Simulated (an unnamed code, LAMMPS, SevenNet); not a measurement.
Ladder of methods for the elastic constant C11 of hcp Ti

Reference value: 176 GPa (measured, 4 K, zero-point motion not removed; as tabulated in Ferrari et al. (2019), arXiv:1905.01197).

**Question.** What do COMB comb3, SevenNet-0, PBE, r²SCAN, HSE06 give, and how far is each from the reference?

**Answer.** 
```
level (code)         value (GPa)  cell (Å³/atom)  difference (%)
-------------------  -----------  --------------  --------------
COMB comb3 (LAMMPS)          147           17.74           -16.5
SevenNet-0                   112           17.41             -36
PBE (unnamed code)                 176           17.39             0.0
r²SCAN (unnamed code)              188           17.31            +6.8
HSE06 (unnamed code)               221           17.19             +26
```

Leaving aside COMB comb3 (such potentials are often fitted to it): Once the reference is moved by up to 3.3 % (a margin picked here for doubts on the reference and the settings, and for temperature and zero-point motion) and values within 1.7 % count as equal, the nearest can be PBE (0.0 %) or r²SCAN (+6.8 %). Among them SevenNet-0 (-36 %) misses by most. Within 20 %: PBE, r²SCAN.

The reference isn't brought to a static lattice, while the calculations are for one, so the differences are not the levels' errors alone. The crystal itself was run without spin with r²SCAN, HSE06; a magnetic state was not tried in these runs. HSE06: hybrids on metals are sensitive to the k mesh. Each level is taken at its own relaxed cell. Cutoffs and k meshes differ between the levels. The unnamed code's density-functional and Hartree–Fock values are scalar-relativistic unless marked +SOC, with PAW data made under PBE.

Empirical potentials (COMB comb3) are fitted to chosen data: where that held the value shown, agreement is built in, and what lay outside the fit can be far off. SevenNet-0 is a machine-learned potential trained on PBE and PBE+U data, yet it gives 112 GPa where PBE itself gives 176 GPa: this miss is mostly the potential's own, not its functional's.

Differences are worked out from the printed values.

The unnamed code is a program for electronic structure.
